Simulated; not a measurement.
System: LiH (charge 0, singlet). SMILES: [LiH]
Geometry: optimised at B3LYP-D3(BJ)/def2-TZVP.

Wanted: enthalpy of formation at 298 K, in kcal/mol. Terms: 6-31G* and kin with 6d, 5d where marked; open shells spin-unrestricted; non-relativistic; spin-orbit terms left out; valence correlation only. First-principles rows: single points at B3LYP-D3(BJ) geometries, with unscaled harmonic terms from B3LYP/6-31G* at its own minima, enthalpies of formation by atomisation with measured atoms.

| species | coefficient | E at MP2/6-31G*, Eh | E at wB97X-V/def2-TZVPD, Eh | H(298 K) - E, kcal/mol |
|---|---|---|---|---|
| [LiH] (LiH) | +1 | -7.99566 | -8.07006 | 4.08 |
| H atom | -1 | -0.49823 | -0.50049 | - |
| Li atom | -1 | -7.43137 | -7.47899 | - |

The atoms take no thermal term, since their enthalpies of formation at 0 K are used: the result is the sum of coefficient times E, plus the molecule's thermal term, plus number times (enthalpy of formation minus H(298) - H(0)) over the atoms. Measured values of the atoms (G2/97 table in ASE), kcal/mol:

| atom | number | enthalpy of formation of the gas at 0 K | H(298) - H(0) of the element's standard state |
|---|---|---|---|
| H | 1 | 51.63 | 1.01 |
| Li | 1 | 37.69 | 1.10 |

Measured values: G2/97 table in ASE (Curtiss et al.); they hold spin-orbit and core effects, anharmonicity.  Value to compare with, the measured value: 33.3 kcal/mol. 1 Eh = 627.5095 kcal/mol.

Question: Compute it at each level from the table, and compare with the measured value.

Answer: 
- MP2/6-31G*: the sum of coefficient times E is -0.06606 Eh, or -41.45 kcal/mol; the thermal terms add 4.08; the atoms' measured terms add 87.21. Result: 49.8 kcal/mol. Its error against the measured value is 16.5 kcal/mol.
- wB97X-V/def2-TZVPD: the sum of coefficient times E is -0.09058 Eh, or -56.84 kcal/mol; the thermal terms add 4.08; the atoms' measured terms add 87.21. Result: 34.5 kcal/mol. Its error against the measured value is 1.2 kcal/mol.
